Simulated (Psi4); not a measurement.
# C2H6OS (dimethyl sulfoxide) at TPSSh/def2-SVP, part 2 of 2

Psi4 1.11. Earlier steps stand in the parts before.

**3. The doublet cation: the energy at UTPSSh/def2-SVP**

Contents of job.in:

```
memory 1600 mb

molecule geom {
  1 2
  C     -0.538550     1.024850    -0.710330
  S      0.372860    -0.522470    -0.813650
  C      0.684560    -0.688070     0.950140
  O     -0.608280    -1.572080    -1.173760
  H     -0.871540     1.260960    -1.720890
  H     -1.402420     0.887630    -0.057570
  H      0.113550     1.818420    -0.341200
  H     -0.268360    -0.698370     1.482150
  H      1.320930     0.128790     1.295130
  H      1.197260    -1.639630     1.089980
  units angstrom
  symmetry c1
}

set reference uks
set puream true
set e_convergence 1e-09
set d_convergence 1e-08
set scf_type pk
set dft_radial_points 99
set dft_spherical_points 590
set maxiter 100

energy_value = energy("tpssh/def2-SVP")
```

Started as:

```bash
psi4 job.in job.out -n 1
```

job.out:

```text
Psi4 1.11 release

   => Loading Basis Set <=

    Name: DEF2-SVP
    Role: ORBITAL
    Keyword: BASIS

         ---------------------------------------------------------
                                   SCF
                              UKS Reference
                        1 Threads,   1525 MiB Core
         ---------------------------------------------------------

  ==> Geometry <==

    Molecular point group: c1
    Full point group: C1

    Geometry (in Angstrom), charge = 1, multiplicity = 2:

       Center              X                  Y                   Z               Mass
    ------------   -----------------  -----------------  -----------------  -----------------
         C           -0.590258191064     1.486777963304    -0.195687697180    12.000000000000
         S            0.321151808936    -0.060542036696    -0.299007697180    31.972071174400
         C            0.632851808936    -0.226142036696     1.464782302820    12.000000000000
         O           -0.659988191064    -1.110152036696    -0.659117697180    15.994914619570
         H           -0.923248191064     1.722887963304    -1.206247697180     1.007825032230
         H           -1.454128191064     1.349557963304     0.457072302820     1.007825032230
         H            0.061841808936     2.280347963304     0.173442302820     1.007825032230
         H           -0.320068191064    -0.236442036696     1.996792302820     1.007825032230
         H            1.269221808936     0.590717963304     1.809772302820     1.007825032230
         H            1.145551808936    -1.177702036696     1.604622302820     1.007825032230

  Running in c1 symmetry.

  Rotational constants: A =      0.23531  B =      0.23199  C =      0.14137 [cm^-1]
  Rotational constants: A =   7054.46555  B =   6954.79514  C =   4238.28944 [MHz]
  Nuclear repulsion =  185.060626188869293

  Charge       = 1
  Multiplicity = 2
  Electrons    = 41
  Nalpha       = 21
  Nbeta        = 20

  ==> Algorithm <==

  SCF Algorithm Type is PK.
  DIIS enabled.
  MOM disabled.
  Fractional occupation disabled.
  Guess Type is SAD.
  Energy threshold   = 1.00e-09
  Density threshold  = 1.00e-08
  Integral threshold = 1.00e-12

  ==> Primary Basis <==

  Basis Set: DEF2-SVP
    Blend: DEF2-SVP
    Number of shells: 44
    Number of basis functions: 90
    Number of Cartesian functions: 94
    Spherical Harmonics?: true
    Max angular momentum: 2

  ==> DFT Potential <==

   => LibXC <=

    Version 7.1.2

   => Composite Functional: TPSSH <=

    TPSSh Hyb-GGA Exchange-Correlation Functional

    Deriv               =              1
    GGA                 =           TRUE
    Meta                =           TRUE

    Exchange Hybrid     =           TRUE
    MP2 Hybrid          =          FALSE

   => Exchange Functionals <=

    0.9000   Tao, Perdew, Staroverov & Scuseria

   => Exact (HF) Exchange <=

    0.1000               HF

   => Correlation Functionals <=

    1.0000   Tao, Perdew, Staroverov & Scuseria

   => LibXC Density Thresholds  <==

    XC_HYB_MGGA_XC_TPSSH:  1.00E-15

   => Molecular Quadrature <=

    Radial Scheme          =       TREUTLER
    Pruning Scheme         =           NONE
    Nuclear Scheme         =       TREUTLER

    Blocking Scheme        =         OCTREE
    BS radius alpha        =              1
    Pruning alpha          =              1
    Radial Points          =             99
    Spherical Points       =            590
    Total Points           =         547887
    Total Blocks           =           3899
    Max Points             =            256
    Max Functions          =             89
    Weights Tolerance      =       1.00E-15

  ==> Integral Setup <==

  Using in-core PK algorithm.
   Calculation information:
      Number of atoms:                  10
      Number of AO shells:              44
      Number of primitives:             84
      Number of atomic orbitals:        94
      Number of basis functions:        90

      Integral cutoff                 1.00e-12
      Number of threads:                 1

  Performing in-core PK
  Using 16773120 doubles for integral storage.
  We computed 473669 shell quartets total.
  Whereas there are 490545 unique shell quartets.

  ==> DiskJK: Disk-Based J/K Matrices <==

    J tasked:                  Yes
    K tasked:                  Yes
    wK tasked:                  No
    Memory [MiB]:              500
    Schwarz Cutoff:          1E-12

  Cached 20.0% of DFT collocation blocks in 0.560 [GiB].

  Minimum eigenvalue in the overlap matrix is 4.8552851044E-03.
  Reciprocal condition number of the overlap matrix is 8.7499759598E-04.
    Using symmetric orthogonalization.

  ==> Pre-Iterations <==

  SCF Guess: Superposition of Atomic Densities via on-the-fly atomic UHF (no occupation information).

   -------------------------
    Irrep   Nso     Nmo
   -------------------------
     A         90      90
   -------------------------
    Total      90      90
   -------------------------

  ==> Iterations <==

                        Total Energy        Delta E     RMS |[F,P]|

   @UKS iter SAD:  -552.70631020660812   -5.52706e+02   0.00000e+00
   @UKS iter   1:  -552.27793055408802    4.28380e-01   9.58929e-03 DIIS/ADIIS
   @UKS iter   2:  -551.71806105115456    5.59870e-01   1.56227e-02 DIIS/ADIIS
   @UKS iter   3:  -552.58005870714010   -8.61998e-01   4.12247e-03 DIIS/ADIIS
   @UKS iter   4:  -552.63215873987838   -5.21000e-02   2.24953e-03 DIIS/ADIIS
   @UKS iter   5:  -552.64982491010403   -1.76662e-02   3.59078e-04 DIIS/ADIIS
   @UKS iter   6:  -552.65036466413460   -5.39754e-04   1.41336e-04 DIIS/ADIIS
   @UKS iter   7:  -552.65045115823182   -8.64941e-05   3.37436e-05 DIIS
   @UKS iter   8:  -552.65045696001107   -5.80178e-06   1.05982e-05 DIIS
   @UKS iter   9:  -552.65045755942049   -5.99409e-07   2.40977e-06 DIIS
   @UKS iter  10:  -552.65045759116140   -3.17409e-08   3.54339e-07 DIIS
   @UKS iter  11:  -552.65045759270481   -1.54341e-09   8.90280e-08 DIIS
   @UKS iter  12:  -552.65045759277234   -6.75300e-11   3.35197e-08 DIIS
   @UKS iter  13:  -552.65045759278053   -8.18545e-12   1.12654e-08 DIIS
   @UKS iter  14:  -552.65045759278109   -5.68434e-13   4.09033e-09 DIIS
  Energy and wave function converged.

  ==> Post-Iterations <==

   Electrons on quadrature grid:
      Nalpha   =   20.9999997716 ; deviation = -2.284e-07
      Nbeta    =   19.9999998226 ; deviation = -1.774e-07
      Ntotal   =   40.9999995942 ; deviation = -4.058e-07

   @Spin Contamination Metric:   4.882532788E-03
   @S^2 Expected:                7.500000000E-01
   @S^2 Observed:                7.548825328E-01
   @S   Expected:                5.000000000E-01
   @S   Observed:                5.000000000E-01

    Orbital Energies [Eh]
    ---------------------

    Alpha Occupied:

       1A    -89.081393     2A    -19.361949     3A    -10.384721
       4A    -10.384695     5A     -8.241201     6A     -6.196895
       7A     -6.192922     8A     -6.192466     9A     -1.309910
      10A     -1.035069    11A     -0.929520    12A     -0.832020
      13A     -0.713835    14A     -0.696565    15A     -0.696220
      16A     -0.647303    17A     -0.631212    18A     -0.622203
      19A     -0.602775    20A     -0.545149    21A     -0.531886

    Alpha Virtual:

      22A     -0.221583    23A     -0.212178    24A     -0.149271
      25A     -0.127511    26A     -0.089641    27A     -0.080783
      28A     -0.067068    29A     -0.047955    30A     -0.034416
      31A      0.117154    32A      0.168408    33A      0.171859
      34A      0.192171    35A      0.220330    36A      0.267246
      37A      0.371242    38A      0.381712    39A      0.391517
      40A      0.406936    41A      0.423223    42A      0.433886
      43A      0.439367    44A      0.463434    45A      0.465382
      46A      0.492314    47A      0.498592    48A      0.508951
      49A      0.525168    50A      0.589266    51A      0.664285
      52A      0.750521    53A      0.796788    54A      0.812233
      55A      0.845088    56A      0.881279    57A      0.988371
      58A      0.988493    59A      1.083006    60A      1.097234
      61A      1.243648    62A      1.306681    63A      1.312753
      64A      1.527301    65A      1.544326    66A      1.558361
      67A      1.588928    68A      1.607439    69A      1.663618
      70A      1.733235    71A      1.743092    72A      1.744655
      73A      1.767018    74A      1.977237    75A      1.994166
      76A      2.187649    77A      2.206186    78A      2.208283
      79A      2.209998    80A      2.320550    81A      2.337041
      82A      2.471581    83A      2.480629    84A      2.497777
      85A      2.519602    86A      2.679314    87A      2.691079
      88A      2.720717    89A      2.743733    90A      3.028588

    Beta Occupied:

       1A    -89.080039     2A    -19.343575     3A    -10.383338
       4A    -10.383312     5A     -8.239898     6A     -6.196205
       7A     -6.192288     8A     -6.188347     9A     -1.281352
      10A     -1.020009    11A     -0.925872    12A     -0.817075
      13A     -0.691281    14A     -0.687952    15A     -0.682917
      16A     -0.635778    17A     -0.629079    18A     -0.600861
      19A     -0.591489    20A     -0.532508

    Beta Virtual:

      21A     -0.427330    22A     -0.208642    23A     -0.200885
      24A     -0.142118    25A     -0.123332    26A     -0.086826
      27A     -0.078250    28A     -0.065792    29A     -0.046033
      30A     -0.032266    31A      0.120070    32A      0.172297
      33A      0.184365    34A      0.194767    35A      0.229730
      36A      0.276261    37A      0.379200    38A      0.383448
      39A      0.400304    40A      0.411547    41A      0.428125
      42A      0.438324    43A      0.444818    44A      0.467563
      45A      0.468070    46A      0.495630    47A      0.501176
      48A      0.518419    49A      0.537645    50A      0.604971
      51A      0.669472    52A      0.784167    53A      0.822344
      54A      0.826254    55A      0.848754    56A      0.893220
      57A      0.992885    58A      1.000515    59A      1.087601
      60A      1.102851    61A      1.254960    62A      1.309004
      63A      1.314797    64A      1.530072    65A      1.547430
      66A      1.560908    67A      1.591211    68A      1.613095
      69A      1.667466    70A      1.737954    71A      1.747011
      72A      1.748615    73A      1.771521    74A      1.982716
      75A      1.999384    76A      2.191957    77A      2.211457
      78A      2.211769    79A      2.215161    80A      2.377331
      81A      2.390045    82A      2.484873    83A      2.510879
      84A      2.522471    85A      2.524163    86A      2.685440
      87A      2.695579    88A      2.726074    89A      2.748385
      90A      3.055636

    Final Occupation by Irrep:
              A
    DOCC [    20 ]
    SOCC [     1 ]
    NA   [    21 ]
    NB   [    20 ]

  @UKS Final Energy:  -552.65045759278109

   => Energetics <=

    Nuclear Repulsion Energy =            185.0606261888692927
    One-Electron Energy =               -1115.4192802578952524
    Two-Electron Energy =                 420.2709424328616024
    DFT Exchange-Correlation Energy =     -42.5627459566167659
    Empirical Dispersion Energy =           0.0000000000000000
    VV10 Nonlocal Energy =                  0.0000000000000000
    Total Energy =                       -552.6504575927810947

  UHF NO Occupations:
  HONO-2 :   19  A 1.9997424
  HONO-1 :   20  A 1.9981395
  HONO-0 :   21  A 1.0000000
  LUNO+0 :   22  A 0.0018605
  LUNO+1 :   23  A 0.0002576
  LUNO+2 :   24  A 0.0001212
  LUNO+3 :   25  A 0.0000873

Computation Completed

Properties will be evaluated at   0.000000,   0.000000,   0.000000 [a0]

Properties computed using the SCF density matrix

 Multipole Moments:

 ------------------------------------------------------------------------------------
     Multipole            Electronic (a.u.)      Nuclear  (a.u.)        Total (a.u.)
 ------------------------------------------------------------------------------------

 L = 1.  Multiply by 2.5417464519 to convert [e a0] to [Debye]
 Dipole X            :          0.6227400           -0.2017170            0.4210231
 Dipole Y            :         -3.1756802            4.2392121            1.0635320
 Dipole Z            :         -3.7349820            4.5220328            0.7870508
 Magnitude           :                                                    1.3884558

 ------------------------------------------------------------------------------------

	total time  =         63 seconds =       1.05 minutes

    Psi4 run time: 0:01:03.52
```

Wall time 65 s (1 thread of Intel Xeon 6975P-C (Granite Rapids), shared host); peak memory 0.95 GiB.

**4. What came out**

The summary covers parts 1 to 2.

Level: TPSSh/def2-SVP.

| quantity | value |
| --- | --- |
| singlet C2H6OS: total energy | -552.96660 Eh |
| singlet C2H6OS: dipole moment | 3.78 D |
| singlet C2H6OS: HOMO energy | -5.55 eV |
| singlet C2H6OS: LUMO energy | 1.16 eV |
| singlet C2H6OS: HOMO–LUMO gap | 6.71 eV |
| singlet C2H6OS: largest force on an atom | 1.680 eV/Å |
| doublet cation: total energy | -552.65046 Eh |
| doublet cation: HOMO energy (highest over α and β) | -14.47 eV |
| doublet cation: LUMO energy (lowest over α and β) | -11.63 eV |
| doublet cation: ⟨S²⟩ | 0.755 |
| vertical ionisation energy (to the doublet cation) | 8.603 eV |

In words: Removing an electron at fixed nuclei costs 8.60 eV (198 kcal/mol). The largest force (singlet C2H6OS) is 1.68 eV/Å: the shape isn't a stationary point for this species at this level. −ε(HOMO) before ionisation, 5.55 eV, is 3.05 eV below this ionisation energy. At TPSSh/def2-SVP: Experiment gives 3.96 D for the dipole moment (NIST CCCBDB), so the computed value is 0.18 D (4 %) too low.
